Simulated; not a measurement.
# The cluster GeCl2: one molecule under many settings

How do the results and run time of the cluster GeCl2 respond when the settings are drawn wide?

Method: the settings change from run to run; program: unnamed code, Gaussian basis.

## (1) The geometry

The structure was relaxed beforehand with B3LYP-D4 in a triple-zeta def2 set.

3 atoms, charge 0, spin multiplicity 1.

Atoms are counted from 1 here; the program's logs count them from 0.

Bond lengths: Ge1–Cl2 2.205 Å, Ge1–Cl3 2.205 Å. Angles: Cl2–Ge1–Cl3 100.5°.

## (2) PBE0/def2-TZVP

Options: charge +1, multiplicity 2, atoms shaken by 0.03 Å, a point charge of -1.00 e beside it, the search for lower states set to off.

in.yaml

```yaml
crystal:
  periodic: [false, false, false]
  atoms:
    - {symbol: Ge, position_ang: [0.159780, 0.525446, -0.742105]}
    - {symbol: Cl, position_ang: [-1.655858, -0.599021, -0.152025]}
    - {symbol: Cl, position_ang: [1.538485, 0.016756, 0.921925]}
basis:
  gaussian: {orbitals: def2-TZVP, point_charges: [{charge: -1.00, position_ang: [5.157, -0.216, -0.183]}]}
total_charge: 1
magnetization: {spin_polarized: true, initial_magnetization: 1}
hamiltonian: {xc: {name: PBE0}}
scf: {lower_state_search: off}
output: {forces: true}
```

Run with:

```
> dft run in.yaml --threads 4 --pin off --events-out ev --progress --plain --max-ram 3916MiB
```

The log of the run:

```text
Functional definition: PBE0
  name "PBE0"
  cite "Adamo & Barone, J. Chem. Phys. 110, 6158 (1999) doi:10.1063/1.478522"
  cite "Perdew, Burke & Ernzerhof, Phys. Rev. Lett. 77, 3865 (1996) doi:10.1103/PhysRevLett.77.3865"
  parent pbe
  parameter a = 0.25
  parameter kappa = 0.804
  parameter beta = 0.06672455060314922
  exchange = (1 - a)*pbe_x(kappa = kappa, mu = beta*pi^2/3) + a*exact_x
  correlation = pbe_c(beta = beta)
these checks for a lower state are left out or cut short: stability, starts, cluster_reference, orbital_swaps, neighbouring_geometries, increment
753 factors; integrals over basis functions are off by at most 6.4e-4 eV
mean field evaluation 1: about -81538.5604 eV, gradient 3.1e1 eV
mean field evaluation 2: about -81513.1607 eV, gradient 7.4e1 eV
mean field evaluation 4: about -81543.6752 eV, gradient 5.2e0 eV
mean field evaluation 8: about -81543.8949 eV, gradient 8.8e-1 eV
mean field evaluation 16: about -81543.9088 eV, gradient 1.6e-2 eV
mean field evaluation 32: about -81543.9088 eV, gradient 1.6e-5 eV
mean field -81543.90880404 eV, -2996.6833761018 hartree, gradient 8.1e-6 eV, S^2 0.761155; 0 other end points of the search recorded, 0 dependent functions left out
the calculation of the forces begins
reference -81543.90882629 eV, -2996.6833769194 hartree; 33, 32 occupied and 89, 90 virtual orbitals, 753 factors
Total energy: -81543.90882629 eV, -2996.6833769194 hartree
Atom 0 at     0.159780     0.525446    -0.742105 Å, force     0.158943    -1.611153     2.315666 eV/Å
Atom 1 at    -1.655858    -0.599021    -0.152025 Å, force     1.002413     0.895926    -0.764885 eV/Å
Atom 2 at     1.538485     0.016756     0.921925 Å, force    -0.512196     0.644680    -1.585480 eV/Å
Dipole moment:     0.496614     0.287148    -0.289472 e Å
Checks for a lower state left out: stability, starts, cluster_reference, orbital_swaps, neighbouring_geometries, increment
```

Run time: 2 s. Hardware: 4 threads of Arm Neoverse V2, shared host.

Largest force 2.825 eV/Å, ⟨S²⟩ 0.761.

## (3) B3LYP5/cc-pVDZ

Options: charge -1, multiplicity 2, restricted open-shell orbitals, high accuracy.

in.yaml

```yaml
crystal:
  periodic: [false, false, false]
  atoms:
    - {symbol: Ge, position_ang: [0.156578, 0.529347, -0.760181]}
    - {symbol: Cl, position_ang: [-1.654582, -0.575627, -0.161140]}
    - {symbol: Cl, position_ang: [1.498004, 0.046280, 0.921331]}
basis:
  gaussian: {orbitals: cc-pVDZ}
total_charge: -1
magnetization: {spin_polarized: false, initial_magnetization: 1}
hamiltonian: {xc: {name: B3LYP5}}
accuracy: high
scf: {omitted_lower_state_checks: [starts]}
output: {forces: true}
```

Same command.

The log of the run (excerpt; [...] marks lines left out):

```text
Functional definition: B3LYP5
  name "B3LYP5"
  cite "Stephens, Devlin, Chabalowski & Frisch, J. Phys. Chem. 98, 11623 (1994) doi:10.1021/j100096a001"
  cite "Becke, Phys. Rev. A 38, 3098 (1988) doi:10.1103/PhysRevA.38.3098"
  cite "Lee, Yang & Parr, Phys. Rev. B 37, 785 (1988) doi:10.1103/PhysRevB.37.785"
  cite "Vosko, Wilk & Nusair, Can. J. Phys. 58, 1200 (1980) doi:10.1139/p80-159"
[...]
1327 factors; integrals over basis functions are off by at most 4.4e-9 eV
[...]
mean field -81561.18218034 eV, -2997.3181609727 hartree, gradient 7.7e-8 eV, S^2 0.750000; 0 other end points of the search recorded, 0 dependent functions left out
[...]
reference -81561.18221142 eV, -2997.3181621149 hartree; 34, 33 occupied and 29, 30 virtual orbitals, 1327 factors
Total energy: -81561.18221142 eV, -2997.3181621149 hartree
Atom 0 at     0.156578     0.529347    -0.760181 Å, force     0.439110     1.483473    -2.130181 eV/Å
Atom 1 at    -1.654582    -0.575627    -0.161140 Å, force    -1.660837    -1.026134     0.570338 eV/Å
Atom 2 at     1.498004     0.046280     0.921331 Å, force     1.221727    -0.457339     1.559843 eV/Å
Dipole moment:     0.026158     0.088533    -0.127160 e Å
Checks for a lower state left out: starts
```

Wall time 3.3 s (4 threads of Arm Neoverse V2, shared host).

Largest force 2.633 eV/Å.

## (4) CCSD(T)/def2-mTZVP

in.yaml

```yaml
crystal:
  periodic: [false, false, false]
  atoms:
    - {symbol: Ge, position_ang: [0.156578, 0.529347, -0.760181]}
    - {symbol: Cl, position_ang: [-1.654582, -0.575627, -0.161140]}
    - {symbol: Cl, position_ang: [1.498004, 0.046280, 0.921331]}
basis:
  gaussian: {orbitals: def2-mTZVP}
hamiltonian: {xc: {name: HF}}
correlation: {method: ccsd_t}
```

Same command.

The log of the run (excerpt; [...] marks lines left out):

```text
Functional definition: HF
  name "HF"
  cite "Fock, Z. Phys. 61, 126 (1930) doi:10.1007/BF01340294"
  parent pbe
[...]
708 factors; integrals over basis functions are off by at most 7.8e-4 eV
[...]
mean field -81483.62053615 eV, -2994.4678231219 hartree, gradient 2.1e-6 eV, S^2 0.000000; 0 other end points of the search recorded, 0 dependent functions left out
19 core orbitals not correlated: weight in the atoms' cores, before any rotation towards them, 1.000 or more for the frozen orbitals, at most 0.000 for the correlated occupied ones
reference -81483.62053615 eV, -2994.4678231219 hartree; 14, 14 occupied and 47, 47 virtual orbitals, 708 factors
second order -12.81924032 eV of doubles, -0.00000000 eV of singles
cycle   1  -13.04966249 eV  change   -2.3e-1 eV  update   9.1e-2
[...]
cycle   9  -13.43319997 eV  change    1.3e-5 eV  update   1.5e-5
perturbative correction -0.41043953 eV, -0.0150833743 hartree
Total energy: -81497.46417565 eV, -2994.9765674898 hartree
```

It took 0.8 s on 4 threads of Arm Neoverse V2, shared host.

T1 0.013.

## (5) wPBEh/pcseg-2

This run has coordinates scaled by 1.12.

in.yaml

```yaml
crystal:
  periodic: [false, false, false]
  atoms:
    - {symbol: Ge, position_ang: [0.175367, 0.592869, -0.851403]}
    - {symbol: Cl, position_ang: [-1.853131, -0.644703, -0.180476]}
    - {symbol: Cl, position_ang: [1.677764, 0.051834, 1.031891]}
basis:
  gaussian: {orbitals: pcseg-2}
hamiltonian: {xc: {name: wPBEh}}
scf: {omitted_lower_state_checks: [starts]}
output: {forces: true}
```

Launched as before.

The log of the run (excerpt; [...] marks lines left out):

```text
Functional definition: wPBEh
  name "wPBEh"
  cite "Heyd, Scuseria & Ernzerhof, J. Chem. Phys. 118, 8207 (2003) doi:10.1063/1.1564060"
  cite "Krukau, Vydrov, Izmaylov & Scuseria, J. Chem. Phys. 125, 224106 (2006) doi:10.1063/1.2404663"
  cite "Heyd & Scuseria, J. Chem. Phys. 120, 7274 (2004) doi:10.1063/1.1668634"
  cite "Ernzerhof & Perdew, J. Chem. Phys. 109, 3313 (1998) doi:10.1063/1.476928"
  cite "Perdew, Burke & Ernzerhof, Phys. Rev. Lett. 77, 3865 (1996) doi:10.1103/PhysRevLett.77.3865"
  parent pbe
[...]
941 factors; their error is unknown
55 factors; integrals over basis functions are off by at most 8.5e-7 eV
[...]
mean field -81552.76335349 eV, -2997.0087747923 hartree, gradient 2.5e-5 eV, S^2 0.000000; 0 other end points of the search recorded, 0 dependent functions left out
[...]
reference -81552.76338676 eV, -2997.0087760148 hartree; 33, 33 occupied and 78, 78 virtual orbitals, 941 factors
Total energy: -81552.76338676 eV, -2997.0087760148 hartree
Atom 0 at     0.175367     0.592869    -0.851403 Å, force    -0.511164    -1.728210     2.481867 eV/Å
Atom 1 at    -1.853131    -0.644703    -0.180476 Å, force     1.965593     1.201430    -0.653772 eV/Å
Atom 2 at     1.677764     0.051834     1.031891 Å, force    -1.454429     0.526780    -1.828094 eV/Å
Dipole moment:     0.140186     0.474027    -0.680760 e Å
Checks for a lower state left out: starts
```

It took 1.2 s on 4 threads of Arm Neoverse V2, shared host.

Largest force 3.067 eV/Å, dipole 4.04 D.

## (6) The runs in one table

```
             level  charge  multiplicity              geometry  functions  energy (eV)   time
    PBE0/def2-TZVP       1             2  shaken, point charge        122   -81543.909    2 s
    B3LYP5/cc-pVDZ      -1             2               relaxed         63   -81561.182  3.3 s
CCSD(T)/def2-mTZVP       0             1               relaxed         80   -81497.464  0.8 s
     wPBEh/pcseg-2       0             1                scaled        111   -81552.763  1.2 s
```

## (7) Summary of results

| quantity | value |
| --- | --- |
| runs | 4 |
| quickest | CCSD(T)/def2-mTZVP, 0.8 s |
| slowest | B3LYP5/cc-pVDZ, 3.3 s |

**Reading.** The runs differ in state or geometry as well as level, so their energies can't be set against each other. Run time spans a factor of 4, from CCSD(T)/def2-mTZVP to B3LYP5/cc-pVDZ. The jobs differ in tasks and options as well as level.
